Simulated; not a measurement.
# AlNH (quartet): wave-function methods side by side at scale of all distances = 1.103, 6-31G, part 2 of 2

Gaussian basis; 6-31G, core rule «outside noble gas», up to 6 orbitals frozen.

### Step 11. CASSCF and NEVPT2, 5 electrons in 5 orbitals

File in.yaml:

```yaml
crystal:
  periodic: [false, false, false]
  atoms:
    - {symbol: Al, position_ang: [0.000000, -0.035171, 0.761012]}
    - {symbol: N, position_ang: [0.000000, 0.133324, -1.337831]}
    - {symbol: H, position_ang: [0.000000, -0.911215, -1.780538]}
basis:
  gaussian: {orbitals: 6-31G}
magnetization: {spin_polarized: false, initial_magnetization: 3}
correlation: {method: sc_nevpt2, electrons: outside_noble_gas, active_space: {window: {electrons: 5, orbitals: 5}}}
```

Launch:

```sh
$ dft run in.yaml --threads 1 --pin off --events-out ev --progress --plain --max-ram 2393MiB
```

Standard output, cut to the lines that bear on the results:

```text
Functional definition: HF
  name "HF"
  cite "Fock, Z. Phys. 61, 126 (1930) doi:10.1007/BF01340294"
  parent pbe
[...]
302 factors; integrals over basis functions are off by at most 2.6e-4 eV
[...]
mean field -8075.44801281 eV, -296.7672407354 hartree, gradient 3.8e-6 eV, S^2 3.750000; 18 other end points of the search recorded, 0 dependent functions left out
reference -8075.44801281 eV, -296.7672407354 hartree; 12, 9 occupied and 12, 15 virtual orbitals, 302 factors
state -8076.20312462 eV, -296.7949905826 hartree
state -8076.20312462 eV, -296.7949905826 hartree; corrected -8078.24268390 eV, -296.8699430038 hartree
Total energy: -8078.24268390 eV, -296.8699430038 hartree
```

It took 1.5 s on 1 thread of Arm Neoverse V2, shared host.

From the report: 17 determinants; active occupations 1.96, 1.00, 1.00, 1.00, 0.04.

### Step 12. CASSCF and MRCISD+Q, 9 electrons in 9 orbitals

in.yaml: that of step 11 with these lines changed.

```diff
@@ -9,2 +9,2 @@
 magnetization: {spin_polarized: false, initial_magnetization: 3}
-correlation: {method: sc_nevpt2, electrons: outside_noble_gas, active_space: {window: {electrons: 5, orbitals: 5}}}
+correlation: {method: fic_mrcisd_q, electrons: outside_noble_gas, active_space: {window: {electrons: 9, orbitals: 9}, shells: [{species: Al, l: s, shell: 3}, {species: Al, l: p, shell: 3}, {species: H, l: s, shell: 1}, {species: "N", l: s, shell: 2}, {species: "N", l: p, shell: 2}]}}
```

Same command.

Standard output, cut to the lines that bear on the results:

```text
Functional definition: HF
  name "HF"
  cite "Fock, Z. Phys. 61, 126 (1930) doi:10.1007/BF01340294"
  parent pbe
[...]
515 factors; integrals over basis functions are off by at most 1.6e-7 eV
[...]
mean field -8075.44809091 eV, -296.7672436057 hartree, gradient 4.0e-6 eV, S^2 3.750000; 18 other end points of the search recorded, 0 dependent functions left out
reference -8075.44809091 eV, -296.7672436057 hartree; 12, 9 occupied and 12, 15 virtual orbitals, 515 factors
state -8077.63785374 eV, -296.8477159053 hartree
contracted CI cycle   1: correlation 0.00000000 eV, 0.0000000000 hartree, residual 8.98e0 eV
contracted CI cycle   2: correlation -1.28062572 eV, -0.0470621273 hartree, residual 2.04e0 eV
contracted CI cycle   3: correlation -1.35385967 eV, -0.0497534250 hartree, residual 6.04e-1 eV
contracted CI cycle   4: correlation -1.36085583 eV, -0.0500105293 hartree, residual 2.03e-1 eV
contracted CI cycle   5: correlation -1.36159128 eV, -0.0500375565 hartree, residual 6.54e-2 eV
contracted CI cycle   6: correlation -1.36166415 eV, -0.0500402345 hartree, residual 1.85e-2 eV
contracted CI cycle   7: correlation -1.36166997 eV, -0.0500404484 hartree, residual 4.65e-3 eV
contracted CI cycle   8: correlation -1.36167037 eV, -0.0500404632 hartree, residual 1.39e-3 eV
state -8077.63785374 eV, -296.8477159053 hartree; corrected -8079.04139795 eV, -296.8992952038 hartree
Total energy: -8079.04139795 eV, -296.8992952038 hartree
Checks for a lower state left out: starts, orbital_swaps
```

It took 3.9 s on 1 thread of Arm Neoverse V2, shared host; peak memory 0.31 GiB.

From the report: 3,528 determinants; active occupations 1.99, 1.96, 1.95, 1.01, 1.00, 0.99, 0.04, 0.04, 0.01.

### Step 13. CASSCF and NEVPT2, 9 electrons in 9 orbitals

File in.yaml:

```yaml
crystal:
  periodic: [false, false, false]
  atoms:
    - {symbol: Al, position_ang: [0.000000, -0.035171, 0.761012]}
    - {symbol: N, position_ang: [0.000000, 0.133324, -1.337831]}
    - {symbol: H, position_ang: [0.000000, -0.911215, -1.780538]}
basis:
  gaussian: {orbitals: 6-31G}
magnetization: {spin_polarized: false, initial_magnetization: 3}
correlation: {method: sc_nevpt2, electrons: outside_noble_gas, active_space: {window: {electrons: 9, orbitals: 9}, shells: [{species: Al, l: s, shell: 3}, {species: Al, l: p, shell: 3}, {species: H, l: s, shell: 1}, {species: "N", l: s, shell: 2}, {species: "N", l: p, shell: 2}]}}
```

Same command.

Standard output, cut to the lines that bear on the results:

```text
Functional definition: HF
  name "HF"
  cite "Fock, Z. Phys. 61, 126 (1930) doi:10.1007/BF01340294"
  parent pbe
[...]
515 factors; integrals over basis functions are off by at most 1.6e-7 eV
[...]
mean field -8075.44809091 eV, -296.7672436057 hartree, gradient 4.0e-6 eV, S^2 3.750000; 18 other end points of the search recorded, 0 dependent functions left out
reference -8075.44809091 eV, -296.7672436057 hartree; 12, 9 occupied and 12, 15 virtual orbitals, 515 factors
state -8077.63785374 eV, -296.8477159053 hartree
state -8077.63785374 eV, -296.8477159053 hartree; corrected -8078.69494401 eV, -296.8865632563 hartree
Total energy: -8078.69494401 eV, -296.8865632563 hartree
Checks for a lower state left out: starts, orbital_swaps
```

Run time: 2.6 s. Hardware: 1 thread of Arm Neoverse V2, shared host.

From the report: 3,528 determinants; active occupations 1.99, 1.96, 1.95, 1.01, 1.00, 0.99, 0.04, 0.04, 0.01.

### Step 14. Full CI

File in.yaml:

```yaml
crystal:
  periodic: [false, false, false]
  atoms:
    - {symbol: Al, position_ang: [0.000000, -0.035171, 0.761012]}
    - {symbol: N, position_ang: [0.000000, 0.133324, -1.337831]}
    - {symbol: H, position_ang: [0.000000, -0.911215, -1.780538]}
basis:
  gaussian: {orbitals: 6-31G}
magnetization: {spin_polarized: false, initial_magnetization: 3}
correlation: {method: fci, electrons: outside_noble_gas}
```

Same command.

Standard output, cut to the lines that bear on the results:

```text
Functional definition: HF
  name "HF"
  cite "Fock, Z. Phys. 61, 126 (1930) doi:10.1007/BF01340294"
  parent pbe
[...]
515 factors; integrals over basis functions are off by at most 1.6e-7 eV
[...]
mean field -8075.44809091 eV, -296.7672436057 hartree, gradient 4.0e-6 eV, S^2 3.750000; 18 other end points of the search recorded, 0 dependent functions left out
[...]
determinant -8075.44809091 eV, -296.7672436057 hartree, with singles and doubles -8079.00057472 eV, -296.8977949776 hartree
determinant -8075.38030197 eV, -296.7647524081 hartree, with singles and doubles -8078.94730449 eV, -296.8958373330 hartree
determinant -8075.36306487 eV, -296.7641189563 hartree, with singles and doubles -8078.97805481 eV, -296.8969673862 hartree
determinant -8074.10279254 eV, -296.7178048023 hartree, with singles and doubles -8077.48330255 eV, -296.8420362540 hartree
determinant -8073.68971917 eV, -296.7026246361 hartree, with singles and doubles -8076.90634880 eV, -296.8208335948 hartree
determinant -8075.44809091 eV, -296.7672436057 hartree, with singles and doubles -8078.99784561 eV, -296.8976946849 hartree
determinant -8075.38030197 eV, -296.7647524081 hartree, with singles and doubles -8078.94800515 eV, -296.8958630818 hartree
determinant -8075.36306487 eV, -296.7641189563 hartree, with singles and doubles -8078.97866381 eV, -296.8969897668 hartree
6 core orbitals not correlated: weight in the atoms' cores, before any rotation towards them, 1.000 or more for the frozen orbitals, at most 0.000 for the correlated occupied ones
reference -8075.44809091 eV, -296.7672436057 hartree; 6, 3 occupied and 12, 15 virtual orbitals, 515 factors
state -8079.09735200 eV, -296.9013514770 hartree
Total energy: -8079.09735200 eV, -296.9013514770 hartree
```

It took 2.1 min on 1 thread of Arm Neoverse V2, shared host; peak memory 0.99 GiB.

From the report: 7,588,672 determinants, symmetry A''.

### Step 15. Natural occupations

Natural occupations of the FCI state about the gap (report; correlated orbitals 1 to 10): 1.979, 1.952, 1.916, 1.002, 0.995, 0.988, 0.047, 0.043, 0.034, 0.013. The count of effectively unpaired electrons, Σ n²(2 − n)², is 3.06; a single determinant of this spin has 3.

### Step 16. The ladder

The yardstick is full CI for this spin, exact in this basis with these frozen cores. Rows without a time come out of other runs: HF, MP2 and CCSD of CCSD(T), CCSDT of CCSDT(Q), CASSCF and MRCISD of the multireference runs.

Differences are taken before rounding.

```csv
method,energy from the lowest RHF (kcal/mol),from FCI (kcal/mol),time
RHF,0.00,+84.16,
UHF,-7.49,+76.66,
RMP2,-68.62,+15.54,
UMP2,-65.28,+18.87,
CISD,-75.76,+8.40,0.99 s
RCCSD,-81.28,+2.87,
UCCSD,-81.98,+2.18,
RCCSD(T),-83.53,+0.63,1.9 s
UCCSD(T),-83.49,+0.66,1.7 s
BCCD(T),-83.43,+0.73,2 s
RCCSDT,-83.87,+0.28,
UCCSDT,-83.94,+0.22,
RCCSDT(Q),-84.15,0.00,4.5 s
UCCSDT(Q),-84.17,-0.01,3.8 s
RCCSDTQ,-84.14,+0.01,33 s
CASSCF pair,-17.41,+66.74,
NEVPT2 pair,-64.45,+19.71,1.5 s
MRCISD pair,-77.23,+6.93,
MRCISD+Q pair,-85.15,-0.99,1.8 s
CASSCF valence,-50.50,+33.66,
NEVPT2 valence,-74.88,+9.28,2.6 s
MRCISD valence,-81.90,+2.26,
MRCISD+Q valence,-82.87,+1.29,3.9 s
FCI,-84.16,0,2.1 min
```

Among the levels timed on like hardware and quicker than the yardstick, those that no quicker one beats, quickest first: CISD (0.99 s, +8.40 kcal/mol); UCCSD(T) (1.7 s, +0.66 kcal/mol); RCCSD(T) (1.9 s, +0.63 kcal/mol); UCCSDT(Q) (3.8 s, -0.01 kcal/mol); RCCSDT(Q) (4.5 s, 0.00 kcal/mol).

### Step 17. Summary of results

The summary covers parts 1 to 2.

| quantity | value |
| --- | --- |
| FCI below the RHF energy | -3.6493 eV |
| RMP2 from FCI | +15.54 kcal/mol |
| UMP2 from FCI | +18.87 kcal/mol |
| RCCSD from FCI | +2.87 kcal/mol |
| RCCSD(T) from FCI | +0.63 kcal/mol |
| UCCSD(T) from FCI | +0.66 kcal/mol |
| RCCSDT(Q) from FCI | 0.00 kcal/mol |
| UCCSDT(Q) from FCI | -0.01 kcal/mol |
| NEVPT2 pair from FCI | +19.71 kcal/mol |
| MRCISD+Q pair from FCI | -0.99 kcal/mol |
| NEVPT2 valence from FCI | +9.28 kcal/mol |
| levels within 1 kcal/mol (43 meV) | RCCSD(T), UCCSD(T), BCCD(T), RCCSDT, UCCSDT, RCCSDT(Q), UCCSDT(Q), RCCSDTQ, MRCISD+Q pair |
| T1 diagnostic | 0.049 |
| effectively unpaired electrons | 3.06 |

RCCSD(T) misses by +0.63 kcal/mol, 0.7 % of the correlation energy. MRCISD+Q pair falls below full CI: the +Q correction isn't variational, and the cores differ from full CI's. The occupations are near whole numbers, but T1 = 0.049 shows that the orbitals relax strongly. Of the multireference levels listed MRCISD+Q pair comes nearest in total energy (-0.99 kcal/mol), which doesn't show that its space is the better one. Coupled cluster took another determinant than the lowest Hartree-Fock one. These misses are within one basis, not against nature; the frozen cores of restricted and unrestricted runs differ, which can shift their rows.

RCCSDT(Q) reaches 0.00 kcal/mol from the reference in 4.5 s, where FCI took 2.1 min; the quickest level in the cost chart, CISD, takes 0.99 s and misses by 8.40 kcal/mol.
